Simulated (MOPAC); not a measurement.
MOPAC input (PM6):

```
PM6 FORCE THERMO(298,298) PRECISE LET UHF MS=0.5 GEO-OK AUX(PRECISION=9) THREADS=1
C4H3S

S    -0.00051229 1    0.07840122 1    1.22279719 1
C    -0.01158422 1    1.22502467 1   -0.02562881 1
C     0.01132014 1   -1.19752289 1    0.00352422 1
C    -0.00775150 1    0.79453081 1   -1.28957336 1
C     0.00606592 1   -0.66650419 1   -1.25151387 1
H     0.02114680 1   -2.23136002 1    0.29436385 1
H    -0.01333240 1    1.36691445 1   -2.20082018 1
H     0.01131207 1   -1.23967016 1   -2.16893020 1
```

Output:

```
 *******************************************************************************
 **                                                                           **
 **                              MOPAC v23.2.5                                **
 **                                                                           **
 *******************************************************************************
 ** MOPAC's Digital Object Identifier: https://doi.org/10.5281/zenodo.6511958 **
 **                                                                           **
 ** Please cite the open-source release paper for use of this MOPAC version:  **
 ** J. E. Moussa and J. J. P. Stewart (2026)                                  **
 ** MOPAC: An open-source semiempirical molecular orbital program             **
 ** J. Open Source Softw., 11(119), 8025, https://doi.org/10.21105/joss.08025 **
 *******************************************************************************

                              PM6 CALCULATION RESULTS

 *******************************************************************************
 *  PM6        - The PM6 Hamiltonian to be used
 *  GEO-OK     - OVERRIDE INTERATOMIC DISTANCE AND OTHER SAFETY CHECKS
 *  UHF        - UNRESTRICTED HARTREE-FOCK CALCULATION
 *  MS=        - IN MECI, MAGNETIC COMPONENT OF SPIN =  0.5
 *  LET        - OVERRIDE SOME SAFETY CHECKS
 *  PRECISE    - TIGHTER CRITERIA TO BE USED
 *  FORCE      - FORCE CALCULATION SPECIFIED
 *  AUX        - OUTPUT AUXILIARY INFORMATION
 *  THERMO     - THERMODYNAMIC QUANTITIES TO BE CALCULATED
 *******************************************************************************
PM6 FORCE THERMO(298,298) PRECISE LET UHF MS=0.5 GEO-OK AUX(PRECISION=9) THREADS=1
 C4H3S

   ATOM   CHEMICAL          X               Y               Z
  NUMBER   SYMBOL      (ANGSTROMS)     (ANGSTROMS)     (ANGSTROMS)

     1       S         -0.00051229  *   0.07840122  *   1.22279719  *
     2       C         -0.01158422  *   1.22502467  *  -0.02562881  *
     3       C          0.01132014  *  -1.19752289  *   0.00352422  *
     4       C         -0.00775150  *   0.79453081  *  -1.28957336  *
     5       C          0.00606592  *  -0.66650419  *  -1.25151387  *
     6       H          0.02114680  *  -2.23136002  *   0.29436385  *
     7       H         -0.01333240  *   1.36691445  *  -2.20082018  *
     8       H          0.01131207  *  -1.23967016  *  -2.16893020  *

          CARTESIAN COORDINATES

    NO.       ATOM           X           Y           Z

     1         S         -0.0005      0.0784      1.2228
     2         C         -0.0116      1.2250     -0.0256
     3         C          0.0113     -1.1975      0.0035
     4         C         -0.0078      0.7945     -1.2896
     5         C          0.0061     -0.6665     -1.2515
     6         H          0.0211     -2.2314      0.2944
     7         H         -0.0133      1.3669     -2.2008
     8         H          0.0113     -1.2397     -2.1689

 General Reference for PM6:
 "Optimization of Parameters for Semiempirical Methods V: Modification of NDDO Approximations
 and Application to 70 Elements", J. J. P. Stewart, J. Mol. Mod., 13, 1173-1213 (2007)
 URL: https://link.springer.com/article/10.1007/s00894-007-0233-4

           Empirical Formula: C4 H3 S  =     8 atoms
[...]
 EFFECTIVE MASS      9.1249         C 2 -- C 5         +10.8% ( 53.9%)     78.6%
 FORCE CONSTANT      2.7409

 VIBRATION         14    9A'         ATOM PAIR     ENERGY CONTRIBUTION    RADIAL
 FREQUENCY          1511.02         C 3 -- C 5         +28.2% ( 89.0%)    100.0%
 TRANSITION DIPOLE   0.9585         C 2 -- C 5         +10.9% ( 55.4%)     26.6%
 TRAVEL (Ang.)       0.1147         C 2 -- C 4         +10.3% ( 53.6%)     99.3%
 REDUCED MASS        3.3899         C 4 -- C 5          +9.8% ( 52.5%)     42.9%
 EFFECTIVE MASS     11.9368
 FORCE CONSTANT      4.5601

 VIBRATION         15   10A'         ATOM PAIR     ENERGY CONTRIBUTION    RADIAL
 FREQUENCY          1665.68         C 2 -- C 4         +28.6% ( 83.5%)     99.5%
 TRANSITION DIPOLE   0.7444         C 4 -- C 5         +13.9% ( 58.2%)      1.1%
 TRAVEL (Ang.)       0.1078         C 2 -- C 5         +12.3% ( 54.8%)     99.9%
 REDUCED MASS        3.4828         C 3 -- C 5          +9.1% ( 47.2%)     99.3%
 EFFECTIVE MASS     11.7963
 FORCE CONSTANT      5.6933

 VIBRATION         16   11A'         ATOM PAIR     ENERGY CONTRIBUTION    RADIAL
 FREQUENCY          2760.74         C 5 -- H 8         +78.8% ( 90.7%)    100.0%
 TRANSITION DIPOLE   0.7198         C 3 -- H 6         +15.6% ( 40.4%)     99.8%
 TRAVEL (Ang.)       0.1932         C 4 -- H 7          +1.5% ( 12.6%)     99.1%
 REDUCED MASS        0.6541         C 2 -- C 5          +1.0% ( 10.1%)     78.1%
 EFFECTIVE MASS      1.3896
 FORCE CONSTANT      2.9374

 VIBRATION         17   12A'         ATOM PAIR     ENERGY CONTRIBUTION    RADIAL
 FREQUENCY          2771.89         C 3 -- H 6         +74.9% ( 87.9%)    100.0%
 TRANSITION DIPOLE   1.1745         C 5 -- H 8         +11.5% ( 34.4%)    100.0%
 TRAVEL (Ang.)       0.2047         C 4 -- H 7         +10.4% ( 32.8%)    100.0%
 REDUCED MASS        0.5806         C 3 -- C 5          +1.3% ( 11.6%)     82.9%
 EFFECTIVE MASS      1.4465
 FORCE CONSTANT      2.6284

 VIBRATION         18   13A'         ATOM PAIR     ENERGY CONTRIBUTION    RADIAL
 FREQUENCY          2785.62         C 4 -- H 7         +84.0% ( 93.6%)    100.0%
 TRANSITION DIPOLE   1.0448         C 3 -- H 6          +6.1% ( 25.2%)    100.0%
 TRAVEL (Ang.)       0.1830         C 5 -- H 8          +5.5% ( 23.9%)     99.8%
 REDUCED MASS        0.7229         C 4 -- C 5          +1.4% ( 11.9%)     50.4%
 EFFECTIVE MASS      1.4769
 FORCE CONSTANT      3.3049

      SYMMETRY NUMBER FOR POINT-GROUP Cs  =  1

          SYSTEM IS A GROUND STATE

 C4H3S

          MOLECULE IS NOT LINEAR

          THERE ARE 18 GENUINE VIBRATIONS IN THIS SYSTEM
          THIS THERMODYNAMICS CALCULATION IS LIMITED TO
          MOLECULES WHICH HAVE NO INTERNAL ROTATIONS

                    CALCULATED THERMODYNAMIC PROPERTIES
                                          *
   TEMP. (K)   PARTITION FUNCTION   H.O.F.    ENTHALPY  HEAT CAPACITY ENTROPY
                                   KCAL/MOL   CAL/MOLE    CAL/K/MOL  CAL/K/MOL

 298.00  VIB.     0.1729D+01                   867.8797     9.0466     4.0006
         ROT.     0.6977D+05                   888.2803     2.9808    25.1439
         INT.     0.1206D+06                  1756.1600    12.0274    29.1446
         TRA.     0.7327D+27                  1480.4672     4.9680    39.1649
         TOT.                       87.794    3236.6271    16.9954    68.3095

   *: NOTE: HEATS OF FORMATION ARE RELATIVE TO THE
            ELEMENTS IN THEIR STANDARD STATE AT 298K
              (=  Standard Enthalpy of Formation).

            Hvib:  Zero-point energy is not included.
                   frequencies of less than zero cm-1 are not included.
            Hrot = (3/2)RT
            Htra = (3/2)RT + pV = (5/2)RT

            Heat capacity is Cp, not Cv

          For more information, see: HTTP://OpenMOPAC.net/Manual/thermochemistry.html

           FORCE CONSTANT IN CARTESIAN COORDINATES (Millidynes/A)

    ATOM   CHEMICAL       X               Y               Z
   NUMBER   SYMBOL  FORCE CONSTANT  FORCE CONSTANT  FORCE CONSTANT

      1       S        4.408812        3.647497        0.412489
      2       C        5.652618        8.373893        0.632945
      3       C       11.330858        5.370846        1.551436
      4       C       10.216101        9.322320        1.870703
      5       C       10.109363        9.246022        1.974692
      6       H        3.310374        1.653899        0.323158
      7       H        4.190192        0.830911        0.333709
      8       H        1.018289        4.001507        0.345894

 **********************
 *                    *
 * JOB ENDED NORMALLY *
 *                    *
 **********************

 == MOPAC DONE ==
```
